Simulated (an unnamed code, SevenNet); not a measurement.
# How well does each level of theory give the vacancy formation energy of bcc Li?

Reference value: 0.4 eV (measured, not corrected to a static lattice, monovacancy; as tabulated in Riffe and Christensen (2024), arXiv:2406.09527).

```csv
level (code),value (eV)
SevenNet-l3i5 (SevenNet),?
PBE (unnamed code),0.52
HSE06 (unnamed code),0.56
```

### Question
What belongs in the gaps?

### Answer

- SevenNet-l3i5 (SevenNet), value (eV): 0.32

Differences against the reference: SevenNet-l3i5 -0.080 eV, PBE +0.12 eV, HSE06 +0.16 eV.

Leaving aside HSE06, whose k mesh is coarse: With a margin of 0.20 eV (twice that across the reference) picked here for doubts on the reference and the settings, and for temperature and zero-point motion, these levels can't be ranked.

Sites in the supercell: SevenNet-l3i5 128, PBE 54, HSE06 54. HSE06: the k mesh is coarse. HSE06: hybrids on metals are sensitive to the k mesh and can open a false gap. Each level is taken at its own relaxed cell. The unnamed code's density-functional and Hartree–Fock values are scalar-relativistic unless marked +SOC, with PAW data made under PBE.

Machine-learned potentials (SevenNet-l3i5) are trained on DFT data, which may include these solids.

Differences are worked out from the printed values.

The unnamed code is a first-principles code.
